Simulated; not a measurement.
# The cluster CdSe2− (doublet): a spread of methods and bases

Aim: run the cluster CdSe2− (doublet) under a spread of inputs, and see what each costs and gives.

Program: an electronic-structure code, Gaussian basis. Level of theory: the settings change from run to run. These are calculated values, not measurements.

**1. The molecule**

An earlier PBE0-D4 in a triple-zeta def2 set relaxation fixed the geometry. Cd takes a core potential in def2 sets; no spin-orbit term is included.

3 atoms, charge -1, spin multiplicity 2.

Atoms are counted from 1 here; the program's logs count them from 0.

Bond lengths: Cd1–Se2 2.415 Å, Cd1–Se3 2.415 Å. Angles: Se2–Cd1–Se3 180.0°.

**2. RPBE/def2-SVPD**

Set apart from the defaults: a grid of angular degree 23, finite nuclei, relativity set to none.

in.yaml

```yaml
crystal:
  periodic: [false, false, false]
  atoms:
    - {symbol: Cd, position_ang: [0.000003, -0.000002, 0.000002]}
    - {symbol: Se, position_ang: [-1.620964, 1.328802, 1.198888]}
    - {symbol: Se, position_ang: [1.620970, -1.328800, -1.198889]}
basis:
  gaussian: {orbitals: def2-SVPD, final_grid: {core_spheres: 8, valence_spheres: 7, degree: 23}, nuclear_model: gaussian}
total_charge: -1
magnetization: {spin_polarized: true, initial_magnetization: 1}
hamiltonian: {xc: {name: RPBE}, pseudopotentials: {relativity: none}}
scf: {omitted_lower_state_checks: [starts]}
```

On the command line:

```bash
$ dft run in.yaml --threads 4 --pin off --events-out ev --progress --plain --max-ram 3916MiB
```

Standard output:

```text
Functional definition: RPBE
  name "RPBE"
  cite "Hammer, Hansen & Nørskov, Phys. Rev. B 59, 7413 (1999) doi:10.1103/PhysRevB.59.7413"
  cite "Perdew, Burke & Ernzerhof, Phys. Rev. Lett. 77, 3865 (1996) doi:10.1103/PhysRevLett.77.3865"
  parameter kappa = 0.804
  parameter beta = 0.06672455060314922
  exchange = rpbe_x(kappa = kappa, mu = beta*pi^2/3)
  correlation = pbe_c(beta = beta)
these checks for a lower state are left out or cut short: starts
1214 factors; their error is unknown
mean field evaluation 1: about -135242.6957 eV, gradient 2.3e1 eV
mean field evaluation 2: about -135237.1182 eV, gradient 3.7e1 eV
mean field evaluation 4: about -135244.7495 eV, gradient 2.5e0 eV
mean field evaluation 8: about -135244.7855 eV, gradient 1.1e0 eV
mean field evaluation 16: about -135244.7813 eV, gradient 1.6e-3 eV
mean field -135244.78126365 eV, -4970.1540392338 hartree, gradient 2.0e-5 eV, S^2 0.754757; 0 other end points of the search recorded, 0 dependent functions left out
reference -135244.78129634 eV, -4970.1540404353 hartree; 45, 44 occupied and 71, 72 virtual orbitals, 1214 factors
Total energy: -135244.78129634 eV, -4970.1540404353 hartree
Checks for a lower state left out: starts
```

Run time: 1.6 s. Hardware: 4 threads of Arm Neoverse V1, shared host.

⟨S²⟩ 0.755.

**3. BHLYP/def2-mTZVPP**

This run has D3(BJ) with three-body dispersion.

in.yaml

```yaml
crystal:
  periodic: [false, false, false]
  atoms:
    - {symbol: Cd, position_ang: [0.000003, -0.000002, 0.000002]}
    - {symbol: Se, position_ang: [-1.620964, 1.328802, 1.198888]}
    - {symbol: Se, position_ang: [1.620970, -1.328800, -1.198889]}
basis:
  gaussian: {orbitals: def2-mTZVPP}
total_charge: -1
magnetization: {spin_polarized: true, initial_magnetization: 1}
hamiltonian: {xc: {name: BHLYP}, dispersion: d3bjatm}
scf: {omitted_lower_state_checks: [starts]}
```

Same command.

Standard output:

```text
Functional definition: BHLYP
  name "BHLYP"
  cite "Becke, J. Chem. Phys. 98, 1372 (1993) doi:10.1063/1.464304"
  cite "Becke, Phys. Rev. A 38, 3098 (1988) doi:10.1103/PhysRevA.38.3098"
  cite "Lee, Yang & Parr, Phys. Rev. B 37, 785 (1988) doi:10.1103/PhysRevB.37.785"
  parameter a = 0.5
  exchange = (1 - a)*b88_x + a*exact_x
  correlation = lyp_c
these checks for a lower state are left out or cut short: starts
1031 factors; integrals over basis functions are off by at most 2.0e-4 eV
mean field evaluation 1: about -135262.9547 eV, gradient 1.5e1 eV
mean field evaluation 2: about -135263.0635 eV, gradient 1.7e1 eV
mean field evaluation 4: about -135264.1161 eV, gradient 5.1e-1 eV
mean field evaluation 8: about -135264.2953 eV, gradient 1.4e-1 eV
mean field evaluation 16: about -135264.2956 eV, gradient 1.7e-4 eV
mean field -135264.29555622 eV, -4970.8711762586 hartree, gradient 1.1e-5 eV, S^2 0.786284; 0 other end points of the search recorded, 0 dependent functions left out
reference -135264.29569306 eV, -4970.8711812872 hartree; 45, 44 occupied and 60, 61 virtual orbitals, 1031 factors
Total energy: -135264.48940776 eV, -4970.8783001713 hartree
Checks for a lower state left out: starts
```

Wall time 5.5 s (4 threads of Arm Neoverse V1, shared host).

⟨S²⟩ 0.786.

**4. B2GP-PLYP/def2-mTZVPP**

This run has coordinates scaled by 1.25, a point charge of 1.00 e beside it, high accuracy.

in.yaml

```yaml
crystal:
  periodic: [false, false, false]
  atoms:
    - {symbol: Cd, position_ang: [0.000004, -0.000003, 0.000002]}
    - {symbol: Se, position_ang: [-2.026204, 1.661003, 1.498609]}
    - {symbol: Se, position_ang: [2.026213, -1.661000, -1.498612]}
basis:
  gaussian: {orbitals: def2-mTZVPP, point_charges: [{charge: 1.00, position_ang: [5.122, 0.644, 0.868]}]}
total_charge: -1
magnetization: {spin_polarized: true, initial_magnetization: 1}
hamiltonian: {xc: {name: B2GP-PLYP}}
accuracy: high
scf: {omitted_lower_state_checks: [starts]}
```

Launched as before.

Standard output:

```text
Functional definition: B2GP-PLYP
  name "B2GP-PLYP"
  cite "Karton, Tarnopolsky, Lamère, Schatz & Martin, J. Phys. Chem. A 112, 12868 (2008) doi:10.1021/jp801805p"
  cite "Becke, Phys. Rev. A 38, 3098 (1988) doi:10.1103/PhysRevA.38.3098"
  cite "Lee, Yang & Parr, Phys. Rev. B 37, 785 (1988) doi:10.1103/PhysRevB.37.785"
  parameter a = 0.65
  parameter c = 0.36
  exchange = (1 - a)*b88_x + a*exact_x
  correlation = (1 - c)*lyp_c + c*(mp2_os + mp2_ss)
these checks for a lower state are left out or cut short: starts
1800 factors; integrals over basis functions are off by at most 1.6e-7 eV
mean field evaluation 1: about -135221.6566 eV, gradient 1.7e1 eV
mean field evaluation 2: about -135221.7354 eV, gradient 1.7e1 eV
mean field evaluation 4: about -135224.1975 eV, gradient 6.4e0 eV
mean field evaluation 8: about -135224.6167 eV, gradient 8.0e-1 eV
mean field evaluation 16: about -135224.6130 eV, gradient 1.0e-1 eV
mean field evaluation 32: about -135224.6838 eV, gradient 3.8e-8 eV
mean field -135224.68381269 eV, -4969.4154715335 hartree, gradient 3.8e-8 eV, S^2 1.066669; 0 other end points of the search recorded, 0 dependent functions left out
18 core orbitals not correlated: weight in the atoms' cores, before any rotation towards them, 1.000 or more for the frozen orbitals, at most 0.000 for the correlated occupied ones
reference -135224.68382810 eV, -4969.4154720998 hartree; 27, 26 occupied and 60, 61 virtual orbitals, 1800 factors
second order -19.28839162 eV of doubles, -0.00000000 eV of singles
Total energy: -135231.62764908 eV, -4969.6706528142 hartree
Checks for a lower state left out: starts
```

It took 17 s on 4 threads of Arm Neoverse V1, shared host; peak memory 0.71 GiB.

⟨S²⟩ 1.067. The spin excess of 0.32 shows a contaminated determinant.

**5. HSE06/x2c-TZVPPall**

This run has D3(BJ) dispersion.

in.yaml

```yaml
crystal:
  periodic: [false, false, false]
  atoms:
    - {symbol: Cd, position_ang: [0.000003, -0.000002, 0.000002]}
    - {symbol: Se, position_ang: [-1.620964, 1.328802, 1.198888]}
    - {symbol: Se, position_ang: [1.620970, -1.328800, -1.198889]}
basis:
  gaussian: {orbitals: x2c-TZVPPall}
total_charge: -1
magnetization: {spin_polarized: true, initial_magnetization: 1}
hamiltonian: {xc: {name: HSE06}, dispersion: d3bj}
scf: {omitted_lower_state_checks: [starts]}
output: {forces: true}
```

The command is unchanged.

Standard output:

```text
Functional definition: HSE06
  name "HSE06"
  cite "Heyd, Scuseria & Ernzerhof, J. Chem. Phys. 118, 8207 (2003) doi:10.1063/1.1564060"
  cite "Krukau, Vydrov, Izmaylov & Scuseria, J. Chem. Phys. 125, 224106 (2006) doi:10.1063/1.2404663"
  cite "Heyd & Scuseria, J. Chem. Phys. 120, 7274 (2004) doi:10.1063/1.1668634"
  cite "Ernzerhof & Perdew, J. Chem. Phys. 109, 3313 (1998) doi:10.1063/1.476928"
  cite "Perdew, Burke & Ernzerhof, Phys. Rev. Lett. 77, 3865 (1996) doi:10.1103/PhysRevLett.77.3865"
  parent pbe
  parameter a = 0.25
  parameter omega = 0.11/bohr
  # The whole range is PBE's own exchange, as in plane waves. The composition of these papers is wPBEh.
  exchange = pbe_x - a*pbe_x_sr(omega) + a*exact_x_sr(omega)
  correlation = pbe_c
these checks for a lower state are left out or cut short: starts
1208 factors; integrals over basis functions are off by at most 9.1e-4 eV
63 factors; integrals over basis functions are off by at most 1.8e-5 eV
mean field evaluation 1: about -284441.3295 eV, gradient 1.9e1 eV
mean field evaluation 2: about -284439.5699 eV, gradient 3.0e1 eV
mean field evaluation 4: about -284442.4562 eV, gradient 9.0e-1 eV
mean field evaluation 8: about -284442.4933 eV, gradient 2.8e-1 eV
mean field evaluation 16: about -284442.4939 eV, gradient 7.5e-5 eV
mean field -284442.49389037 eV, -10453.0688484240 hartree, gradient 5.1e-6 eV, S^2 0.766585; 0 other end points of the search recorded, 0 dependent functions left out
the calculation of the forces begins
reference -284442.49392199 eV, -10453.0688495861 hartree; 59, 58 occupied and 116, 117 virtual orbitals, 1208 factors
Total energy: -284442.58131264 eV, -10453.0720611331 hartree
Relativity: scalar
Atom 0 at     0.000003    -0.000002     0.000002 Å, force    -0.000001     0.000001     0.000001 eV/Å
Atom 1 at    -1.620964     1.328802     1.198888 Å, force     0.027551    -0.022585    -0.020377 eV/Å
Atom 2 at     1.620970    -1.328800    -1.198889 Å, force    -0.027550     0.022584     0.020376 eV/Å
Dipole moment:    -0.000000     0.000000     0.000000 e Å
Checks for a lower state left out: starts
```

Run time: 12 s. Hardware: 4 threads of Arm Neoverse V1, shared host; peak memory 0.84 GiB.

Largest force 0.041 eV/Å, ⟨S²⟩ 0.767.

**6. All runs side by side**

```
                level  charge  multiplicity              geometry  functions  energy (eV)   time
       RPBE/def2-SVPD      -1             2               relaxed        116  -135244.781  1.6 s
    BHLYP/def2-mTZVPP      -1             2               relaxed        105  -135264.489  5.5 s
B2GP-PLYP/def2-mTZVPP      -1             2  scaled, point charge        105  -135231.628   17 s
   HSE06/x2c-TZVPPall      -1             2               relaxed        175  -284442.581   12 s
```

**7. Outcome**

| quantity | value |
| --- | --- |
| runs | 4 |
| quickest | RPBE/def2-SVPD, 1.6 s |
| slowest | B2GP-PLYP/def2-mTZVPP, 17 s |
| spread of total energies, same state and geometry | 149197.8 eV |

In words: Run time spans a factor of 10, from RPBE/def2-SVPD to B2GP-PLYP/def2-mTZVPP. The jobs differ in tasks and options as well as level. The totals spread over 149198 eV; they can't be compared across methods or bases. Some of these runs are scalar-relativistic and others not, which shifts the totals of all-electron atoms past neon by several eV an atom and more; core potentials, where a basis has them, take the core out of the total altogether. At the PBE0-D4/def2-TZVPD geometry and in the same state, the sound runs without point charges leave forces up to 0.04 eV/Å (HSE06/x2c-TZVPPall).
